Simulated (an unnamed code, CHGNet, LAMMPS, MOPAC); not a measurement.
**Ladder of methods for the elastic constant C12 of rock-salt SrO**

Reference value: 49.1 GPa (measured, temperature not stated, no zero-point or thermal correction; as tabulated in Oses et al. (2018), arXiv:1811.08464).

```tsv
level (code)	value (GPa)	cell (Å³/atom)
ionic model bush1994 (shell model, LAMMPS)	86.1	16.92
PM7 semi-empirical Hartree-Fock (MOPAC)	339	12.39
CHGNet-r²SCAN	52.2	17.26
LDA (unnamed code)	52.2	16.23
PBE (unnamed code)	(withheld)	17.52
r²SCAN (unnamed code)	48.8	17.17
Hartree–Fock (unnamed code)	(withheld)	17.80
```

Task: Some entries are withheld; supply them.

Result: 
- PBE (unnamed code), value (GPa): 46.9
- Hartree–Fock (unnamed code), value (GPa): 53.8

Differences against the reference: ionic model bush1994 +75 %, PM7 semi-empirical Hartree-Fock (MOPAC) +590 %, CHGNet-r²SCAN +6.3 %, LDA +6.3 %, PBE -4.5 %, r²SCAN -0.6 %, Hartree–Fock +9.6 %.

Leaving aside ionic model bush1994 (such potentials are often fitted to it): The reference's temperature isn't stated, so close values are not ranked against it. Off by more than 25 %, or 35 % on the side where a correction would as a rule narrow the miss (bounds picked here): PM7 semi-empirical Hartree-Fock (MOPAC) (+590 %).

The measured value isn't corrected to a static lattice, so vibrations enter the comparison.  PM7 semi-empirical Hartree-Fock (MOPAC): the relaxed volume lies over a fifth from the starting cell. PM7 semi-empirical Hartree-Fock (MOPAC): the method was fitted mainly to molecules. PM7 semi-empirical Hartree-Fock (MOPAC): the run uses a supercell at the zone centre in place of a k mesh. Each level is taken at its own relaxed cell. Cutoffs differ between the levels. The unnamed code's density-functional and Hartree–Fock values are scalar-relativistic unless marked +SOC, with PAW data made under PBE.

Empirical potentials (ionic model bush1994) are fitted to chosen data: where that held the value shown, agreement is built in, and what lay outside the fit can be far off. Machine-learned potentials (CHGNet-r²SCAN) are trained on DFT data: a solid inside that data is no test of them.

Differences are worked out from the printed values.
